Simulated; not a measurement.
# Al2H (quartet): one geometry, many settings at distance Al1–H3 = 1.253 Å

What do other methods and options give for Al2H (quartet) at this geometry, and how long do they take?

Computed with an electronic-structure code, Gaussian basis. Level: the settings change from run to run.

19 further runs of the same task are left out: 17 that didn't finish, 2 set aside as unsound or not needed.

**1. The geometry**

The geometry derives from a PBE0/def2-TZVP stationary point (not a proven minimum). One bond is set to the value named and the two fragments are kept rigid.

3 atoms, charge 0, spin multiplicity 4.

Atoms are counted from 1 here; the program's logs count them from 0.

Bond lengths: Al1–Al2 2.360 Å, Al1–H3 1.253 Å. Angles: Al2–Al1–H3 180.0°.

**2. NEVPT2(3,7)/6-31G**

in.yaml

```yaml
crystal:
  periodic: [false, false, false]
  atoms:
    - {symbol: Al, position_ang: [0.000000, 0.000000, 0.369139]}
    - {symbol: Al, position_ang: [0.000000, 0.000000, -1.991277]}
    - {symbol: H, position_ang: [0.000000, 0.000000, 1.622139]}
basis:
  gaussian: {orbitals: 6-31G}
magnetization: {spin_polarized: false, initial_magnetization: 3}
correlation: {method: sc_nevpt2, electrons: outside_noble_gas, active_space: {window: {electrons: 3, orbitals: 7}}}
```

On the command line:

```bash
dft run in.yaml --threads 1 --pin off --events-out ev --progress --plain --max-ram 2393MiB
```

What it wrote:

```text
Functional definition: HF
  name "HF"
  cite "Fock, Z. Phys. 61, 126 (1930) doi:10.1007/BF01340294"
  parent pbe
  exchange = exact_x
  correlation = 0
308 factors; integrals over basis functions are off by at most 1.7e-4 eV
mean field evaluation 1: about -13175.9663 eV, gradient 6.2e0 eV
mean field evaluation 2: about -13175.9785 eV, gradient 6.2e0 eV
mean field evaluation 4: about -13176.7442 eV, gradient 1.1e0 eV
mean field evaluation 8: about -13176.8385 eV, gradient 2.6e-1 eV
mean field evaluation 16: about -13176.6990 eV, gradient 9.8e-1 eV
mean field -13176.84072552 eV, -484.2399650793 hartree, gradient 2.0e-6 eV, S^2 3.750000; 2 other end points of the search recorded, 0 dependent functions left out
reference -13176.84072552 eV, -484.2399650793 hartree; 15, 12 occupied and 13, 16 virtual orbitals, 308 factors
state -13177.16598151 eV, -484.2519180164 hartree
state -13177.16598151 eV, -484.2519180164 hartree; corrected -13178.23470459 eV, -484.2911928653 hartree
WARN: 1 active orbitals are nearly empty or full. The corrections depend on them more than the energy does, and are more stable in an active space without them
Total energy: -13178.23470459 eV, -484.2911928653 hartree
```

Run time: 3.6 s. Hardware: 1 thread of Intel Xeon at 2.50GHz, shared host.

From the report: 12 determinants; active occupations 0.99, 0.97, 0.97, 0.03, 0.03, 0.01, 0.00. The report marks this result as in doubt.

**3. BCCD/def2-mTZVP**

in.yaml

```yaml
crystal:
  periodic: [false, false, false]
  atoms:
    - {symbol: Al, position_ang: [0.000000, 0.000000, 0.369139]}
    - {symbol: Al, position_ang: [0.000000, 0.000000, -1.991277]}
    - {symbol: H, position_ang: [0.000000, 0.000000, 1.622139]}
basis:
  gaussian: {orbitals: def2-mTZVP}
magnetization: {spin_polarized: true, initial_magnetization: 3}
hamiltonian: {xc: {name: PBE0}}
correlation: {method: bccd, electrons: valence}
output: {forces: true}
```

Launched as before.

What it wrote, shortened:

```text
Functional definition: PBE0
  name "PBE0"
  cite "Adamo & Barone, J. Chem. Phys. 110, 6158 (1999) doi:10.1063/1.478522"
  cite "Perdew, Burke & Ernzerhof, Phys. Rev. Lett. 77, 3865 (1996) doi:10.1103/PhysRevLett.77.3865"
  parent pbe
[...]
421 factors; integrals over basis functions are off by at most 9.4e-4 eV
[...]
mean field -13199.74814611 eV, -485.0817972588 hartree, gradient 3.1e-6 eV, S^2 3.754347; 0 other end points of the search recorded, 0 dependent functions left out
10 core orbitals not correlated: weight in the atoms' cores, before any rotation towards them, 1.000 or more for the frozen orbitals, at most 0.000 for the correlated occupied ones
reference -13177.93257149 eV, -484.2800896789 hartree; 5, 2 occupied and 32, 35 virtual orbitals, 421 factors
second order -2.02921466 eV of doubles, -0.12003130 eV of singles
cycle   1  -2.45452015 eV  change   -3.1e-1 eV  update   5.9e-2
[...]
cycle  14  -2.60145683 eV  change    6.1e-7 eV  update   4.4e-7
[...]
Total energy: -13180.53402832 eV, -484.3756914541 hartree
Atom 0 at     0.000000     0.000000     0.369139 Å, force    -0.000000     0.000000    -9.024942 eV/Å
Atom 1 at     0.000000     0.000000    -1.991277 Å, force     0.000000     0.000000    -0.165967 eV/Å
Atom 2 at     0.000000     0.000000     1.622139 Å, force    -0.000000    -0.000000     9.190909 eV/Å
Dipole moment:     0.000000    -0.000000     0.041239 e Å
```

It took 10 s on 1 thread of Intel Xeon at 2.50GHz, shared host.

From the report: ⟨S²⟩ of the determinant 3.754 (pure quartet: 3.75); correlation -2.6015 eV; largest double amplitude 0.09.

**4. CCSDT(Q) on UHF/6-31G**

Changes to in.yaml since step 3:

```diff
@@ -7,6 +7,6 @@
 basis:
-  gaussian: {orbitals: def2-mTZVP}
+  gaussian: {orbitals: 6-31G}
 magnetization: {spin_polarized: true, initial_magnetization: 3}
-hamiltonian: {xc: {name: PBE0}}
-correlation: {method: bccd, electrons: valence}
+correlation: {method: ccsdt_q, electrons: outside_noble_gas}
+scf: {lower_state_search: light}
 output: {forces: true}
```

Launched as before.

What it wrote, shortened:

```text
Functional definition: HF
  name "HF"
  cite "Fock, Z. Phys. 61, 126 (1930) doi:10.1007/BF01340294"
  parent pbe
[...]
538 factors; integrals over basis functions are off by at most 7.8e-8 eV
[...]
mean field -13176.89527710 eV, -484.2419698131 hartree, gradient 2.0e-6 eV, S^2 3.761818; 4 other end points of the search recorded, 0 dependent functions left out
determinant -13176.89527710 eV, -484.2419698131 hartree, with singles and doubles -13178.66007903 eV, -484.3068250877 hartree
determinant -13174.98599507 eV, -484.1718049925 hartree, with singles and doubles -13176.32944477 eV, -484.2211758585 hartree
determinant -13174.00952340 eV, -484.1359203204 hartree, with singles and doubles -13176.10804418 eV, -484.2130395367 hartree
10 core orbitals not correlated: weight in the atoms' cores, before any rotation towards them, 1.000 or more for the frozen orbitals, at most 0.000 for the correlated occupied ones
reference -13176.89527710 eV, -484.2419698131 hartree; 5, 2 occupied and 13, 16 virtual orbitals, 538 factors
second order -1.23128829 eV of doubles, -0.00000000 eV of singles
cycle   1  -1.55945063 eV  change   -3.3e-1 eV  update   6.9e-2
[...]
cycle  16  -1.82607828 eV  change    9.3e-8 eV  update   1.6e-7
perturbative correction -0.00466147 eV, -0.0001713059 hartree
[...]
Total energy: -13178.72601685 eV, -484.3092482579 hartree
Atom 0 at     0.000000     0.000000     0.369139 Å, force     0.000000    -0.000000    -8.590860 eV/Å
Atom 1 at     0.000000     0.000000    -1.991277 Å, force     0.000000     0.000000    -0.884235 eV/Å
Atom 2 at     0.000000     0.000000     1.622139 Å, force     0.000000    -0.000000     9.475095 eV/Å
Dipole moment:    -0.000000     0.000000     0.007150 e Å
```

It took 20 s on 1 thread of Intel Xeon at 2.50GHz, shared host.

From the report: ⟨S²⟩ of the determinant 3.762 (pure quartet: 3.75); correlation -1.8307 eV; T1 0.028; largest double amplitude 0.11.

**5. CCSDT(Q) on ROHF/def2-SVP**

in.yaml

```yaml
crystal:
  periodic: [false, false, false]
  atoms:
    - {symbol: Al, position_ang: [0.000000, 0.000000, 0.369139]}
    - {symbol: Al, position_ang: [0.000000, 0.000000, -1.991277]}
    - {symbol: H, position_ang: [0.000000, 0.000000, 1.622139]}
basis:
  gaussian: {orbitals: def2-SVP}
magnetization: {spin_polarized: false, initial_magnetization: 3}
correlation: {method: ccsdt_q, electrons: outside_noble_gas}
scf: {lower_state_search: off}
```

Launched as before.

What it wrote, shortened:

```text
Functional definition: HF
  name "HF"
  cite "Fock, Z. Phys. 61, 126 (1930) doi:10.1007/BF01340294"
  parent pbe
[...]
616 factors; integrals over basis functions are off by at most 1.9e-7 eV
[...]
mean field -13173.88523080 eV, -484.1313526519 hartree, gradient 2.0e-6 eV, S^2 3.750000; 0 other end points of the search recorded, 0 dependent functions left out
10 core orbitals not correlated: weight in the atoms' cores, before any rotation towards them, 1.000 or more for the frozen orbitals, at most 0.000 for the correlated occupied ones
reference -13173.88523080 eV, -484.1313526519 hartree; 5, 2 occupied and 26, 29 virtual orbitals, 616 factors
second order -2.29730306 eV of doubles, -0.02869792 eV of singles
cycle   1  -2.77057105 eV  change   -4.4e-1 eV  update   7.8e-2
[...]
cycle  16  -3.14533525 eV  change    3.6e-7 eV  update   3.3e-7
perturbative correction -0.00738772 eV, -0.0002714939 hartree
Total energy: -13177.03795378 eV, -484.2472130841 hartree
Checks for a lower state left out: stability, starts, cluster_reference, orbital_swaps, neighbouring_geometries, increment
```

It took 9.5 s on 1 thread of Intel Xeon at 2.50GHz, shared host.

From the report: correlation -3.1527 eV; T1 0.038; largest double amplitude 0.10.

**6. CASSCF(15,9)/6-31G**

Changes to in.yaml since step 5:

```diff
@@ -7,5 +7,4 @@
 basis:
-  gaussian: {orbitals: def2-SVP}
+  gaussian: {orbitals: 6-31G}
 magnetization: {spin_polarized: false, initial_magnetization: 3}
-correlation: {method: ccsdt_q, electrons: outside_noble_gas}
-scf: {lower_state_search: off}
+correlation: {active_space: {window: {electrons: 15, orbitals: 9}, states: [{multiplicity: 4, weights: [1, 1, 0.5]}]}}
```

The command is unchanged.

What it wrote:

```text
Functional definition: HF
  name "HF"
  cite "Fock, Z. Phys. 61, 126 (1930) doi:10.1007/BF01340294"
  parent pbe
  exchange = exact_x
  correlation = 0
538 factors; integrals over basis functions are off by at most 7.8e-8 eV
mean field evaluation 1: about -13175.9656 eV, gradient 6.2e0 eV
mean field evaluation 2: about -13175.9784 eV, gradient 6.2e0 eV
mean field evaluation 4: about -13176.7444 eV, gradient 1.1e0 eV
mean field evaluation 8: about -13176.8387 eV, gradient 2.6e-1 eV
mean field evaluation 16: about -13176.6993 eV, gradient 9.8e-1 eV
mean field -13176.84092540 eV, -484.2399724249 hartree, gradient 2.4e-6 eV, S^2 3.750000; 2 other end points of the search recorded, 0 dependent functions left out
reference -13176.84092540 eV, -484.2399724249 hartree; 15, 12 occupied and 13, 16 virtual orbitals, 538 factors
state -13176.71698291 eV, -484.2354176225 hartree
state -13171.62878072 eV, -484.0484296410 hartree
state -13171.20608648 eV, -484.0328959140 hartree
Total energy: -13173.57952275 eV, -484.1201180882 hartree
```

Run time: 23 s. Hardware: 1 thread of Intel Xeon at 2.50GHz, shared host.

From the report: 84 determinants; active occupations (of the averaged states) 2.00, 2.00, 2.00, 2.00, 2.00, 1.40, 1.40, 1.20, 1.00.

**7. CCSDT on ROHF/def2-mTZVP**

in.yaml

```yaml
crystal:
  periodic: [false, false, false]
  atoms:
    - {symbol: Al, position_ang: [0.000000, 0.000000, 0.369139]}
    - {symbol: Al, position_ang: [0.000000, 0.000000, -1.991277]}
    - {symbol: H, position_ang: [0.000000, 0.000000, 1.622139]}
basis:
  gaussian: {orbitals: def2-mTZVP}
magnetization: {spin_polarized: false, initial_magnetization: 3}
correlation: {method: ccsdt, electrons: valence}
scf: {lower_state_search: off}
output: {forces: true}
```

Launched as before.

What it wrote, shortened:

```text
Functional definition: HF
  name "HF"
  cite "Fock, Z. Phys. 61, 126 (1930) doi:10.1007/BF01340294"
  parent pbe
[...]
692 factors; integrals over basis functions are off by at most 1.7e-7 eV
[...]
mean field -13178.16296915 eV, -484.2885566366 hartree, gradient 6.5e-6 eV, S^2 3.750000; 0 other end points of the search recorded, 0 dependent functions left out
10 core orbitals not correlated: weight in the atoms' cores, before any rotation towards them, 1.000 or more for the frozen orbitals, at most 0.000 for the correlated occupied ones
reference -13178.16296915 eV, -484.2885566366 hartree; 5, 2 occupied and 32, 35 virtual orbitals, 692 factors
second order -1.85550225 eV of doubles, -0.02894679 eV of singles
cycle   1  -2.24609238 eV  change   -3.6e-1 eV  update   7.5e-2
[...]
cycle  16  -2.59811305 eV  change    2.6e-7 eV  update   3.5e-7
[...]
Total energy: -13180.76108220 eV, -484.3840355302 hartree
Atom 0 at     0.000000     0.000000     0.369139 Å, force    -0.000000     0.000000    -8.969537 eV/Å
Atom 1 at     0.000000     0.000000    -1.991277 Å, force     0.000000     0.000000    -0.236047 eV/Å
Atom 2 at     0.000000     0.000000     1.622139 Å, force     0.000000    -0.000000     9.205584 eV/Å
Dipole moment:     0.000000    -0.000000     0.043377 e Å
Checks for a lower state left out: starts, cluster_reference, orbital_swaps, neighbouring_geometries, increment
```

Wall time 76 s (1 thread of Intel Xeon at 2.50GHz, shared host); peak memory 0.44 GiB.

From the report: correlation -2.5981 eV; T1 0.043; largest double amplitude 0.11.

**8. The runs in one table**

Where basis and cores are those of an earlier FCI/6-31G run (-13178.7284 eV), and the state is the same kind, the miss against it is given. † marks a result that the program doubts.

```tsv
level	correlated	functions	energy (eV)	from FCI (meV)	time
NEVPT2(3,7)/6-31G †	outside noble gas	28	-13178.2347	493.7	3.6 s
BCCD/def2-mTZVP (on PBE0 orbitals)	valence	47	-13180.5340		10 s
CCSDT(Q) on UHF/6-31G	outside noble gas	28	-13178.7260	2.4	20 s
CCSDT(Q) on ROHF/def2-SVP	outside noble gas	41	-13177.0380		9.5 s
CASSCF(15,9)/6-31G (mean of several states)		28	-13173.5795		23 s
CCSDT on ROHF/def2-mTZVP	valence	47	-13180.7611		76 s
```

**9. Results**

| quantity | value |
| --- | --- |
| runs | 6 |
| quickest | NEVPT2(3,7)/6-31G †, 3.6 s |
| slowest | CCSDT on ROHF/def2-mTZVP, 76 s |

What this shows: Total energies in different bases, with other cores or another treatment of relativity can't be set against each other. CCSDT on ROHF/def2-mTZVP took 21 times as long as NEVPT2(3,7)/6-31G †; the jobs differ in more than the method. Among the correlated runs with a miss given, it spans +2 to +494 meV.
